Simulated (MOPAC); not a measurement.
Input for MOPAC: PM6 on CH3F (SMILES CF), a point of a bond scan (R = 1.667 Å).

```
PM6 1SCF PRECISE CHARGE=0 THREADS=1
CH3F

C     -0.62647795 1     0.09105665 1     0.06073865 1
F      1.01575841 1    -0.14763737 1    -0.09848039 1
H     -0.90565264 1    -0.06687285 1     1.10338236 1
H     -0.86462950 1     1.11200549 1    -0.24081309 1
H     -1.14932132 1    -0.62077725 1    -0.57950621 1
```

Output:

```
*******************************************************************************
 **                                                                           **
 **                              MOPAC v23.2.5                                **
 **                                                                           **
 *******************************************************************************
 ** MOPAC's Digital Object Identifier: https://doi.org/10.5281/zenodo.6511958 **
 **                                                                           **
 ** Please cite the open-source release paper for use of this MOPAC version:  **
 ** J. E. Moussa and J. J. P. Stewart (2026)                                  **
 ** MOPAC: An open-source semiempirical molecular orbital program             **
 ** J. Open Source Softw., 11(119), 8025, https://doi.org/10.21105/joss.08025 **
 *******************************************************************************

                              PM6 CALCULATION RESULTS

 *******************************************************************************
 *  PM6        - The PM6 Hamiltonian to be used
 *
 *
 *
 *                 CHARGE ON SYSTEM = 0
 *
 *
 *
 *  PRECISE    - TIGHTER CRITERIA TO BE USED
 *  1SCF       - DO 1 SCF AND THEN STOP
 *  THREADS=1  - MULTI-THREADING NOT USED
 *  T=         - A TIME OF 172800.0 SECONDS REQUESTED
 *  DUMP=N     - RESTART FILE WRITTEN EVERY 7200.0 SECONDS REQUESTED
 *******************************************************************************
PM6 1SCF PRECISE CHARGE=0 THREADS=1
 CH3F

   ATOM   CHEMICAL          X               Y               Z
  NUMBER   SYMBOL      (ANGSTROMS)     (ANGSTROMS)     (ANGSTROMS)

     1       C         -0.62647795  *   0.09105665  *   0.06073865  *
     2       F          1.01575841  *  -0.14763737  *  -0.09848039  *
     3       H         -0.90565264  *  -0.06687285  *   1.10338236  *
     4       H         -0.86462950  *   1.11200549  *  -0.24081309  *
     5       H         -1.14932132  *  -0.62077725  *  -0.57950621  *



          CARTESIAN COORDINATES

    NO.       ATOM           X           Y           Z

     1         C         -0.6265      0.0911      0.0607
     2         F          1.0158     -0.1476     -0.0985
     3         H         -0.9057     -0.0669      1.1034
     4         H         -0.8646      1.1120     -0.2408
     5         H         -1.1493     -0.6208     -0.5795

 General Reference for PM6:
 "Optimization of Parameters for Semiempirical Methods V: Modification of NDDO Approximations
 and Application to 70 Elements", J. J. P. Stewart, J. Mol. Mod., 13, 1173-1213 (2007)
 URL: https://link.springer.com/article/10.1007/s00894-007-0233-4

           Empirical Formula: C H3 F  =     5 atoms



      MOLECULAR POINT GROUP   :   C3v


      RHF CALCULATION, NO. OF DOUBLY OCCUPIED LEVELS = 7


 -------------------------------------------------------------------------------
 PM6 1SCF PRECISE CHARGE=0 THREADS=1
 CH3F



     1SCF WAS SPECIFIED, SO BFGS WAS NOT USED
     SCF FIELD WAS ACHIEVED


                              PM6 CALCULATION
                                                       MOPAC v23.2.5 Linux




          FINAL HEAT OF FORMATION =        -26.16655 KCAL/MOL =    -109.48086 KJ/MOL


          COSMO AREA              =         67.02 SQUARE ANGSTROMS
          COSMO VOLUME            =         47.89 CUBIC ANGSTROMS

          IONIZATION POTENTIAL    =         13.758602 EV
          HOMO LUMO ENERGIES (EV) =        -13.759  0.853
          NO. OF FILLED LEVELS    =          7
          MOLECULAR WEIGHT        =         34.0331         POINT GROUP:  C3v

          MOLECULAR DIMENSIONS (Angstroms)

            Atom       Atom       Distance
            H     4    F     2     2.26778
            H     5    H     3     1.78838
            F     2    H     3     1.37894


          SCF CALCULATIONS        =          1





   ATOM   CHEMICAL          X               Y               Z
  NUMBER   SYMBOL      (ANGSTROMS)     (ANGSTROMS)     (ANGSTROMS)

     1       C         -0.62647795  *   0.09105665  *   0.06073865  *
     2       F          1.01575841  *  -0.14763737  *  -0.09848039  *
     3       H         -0.90565264  *  -0.06687285  *   1.10338236  *
     4       H         -0.86462950  *   1.11200549  *  -0.24081309  *
     5       H         -1.14932132  *  -0.62077725  *  -0.57950621  *

                             CARTESIAN COORDINATES

   1    C       -0.626477950     0.091056650     0.060738650
   2    F        1.015758410    -0.147637370    -0.098480390
   3    H       -0.905652640    -0.066872850     1.103382360
   4    H       -0.864629500     1.112005490    -0.240813090
   5    H       -1.149321320    -0.620777250    -0.579506210


           Empirical Formula: C H3 F  =     5 atoms



      MOLECULAR POINT GROUP   :   C3v


                  EIGENVALUES
 -39.53095 -24.81507 -15.70056 -15.70056 -13.97568 -13.97568 -13.75860   0.85276
   5.05970   5.05970   5.48224


              NET ATOMIC CHARGES AND DIPOLE CONTRIBUTIONS

  ATOM NO.   TYPE          CHARGE      No. of ELECS.   s-Pop       p-Pop
    1          C          -0.199736        4.1997     1.14055     3.05919
    2          F          -0.232213        7.2322     1.99178     5.24044
    3          H           0.143983        0.8560     0.85602
    4          H           0.143983        0.8560     0.85602
    5          H           0.143983        0.8560     0.85602
 DIPOLE           X         Y         Z       TOTAL
 POINT-CHG.    -2.551     0.371     0.247     2.590
 HYBRID         0.172    -0.025    -0.017     0.174
 SUM           -2.379     0.346     0.231     2.415


          ATOMIC ORBITAL ELECTRON POPULATIONS

     Atom    s        px        py        pz
    1  C   1.14055   0.77845   1.13822   1.14253
    2  F   1.99178   1.26558   1.98313   1.99172
    3  H   0.85602
    4  H   0.85602
    5  H   0.85602

 **********************
 *                    *
 * JOB ENDED NORMALLY *
 *                    *
 **********************




 == MOPAC DONE ==
```

The run finished.

Cost: very roughly 0.03 core-seconds.
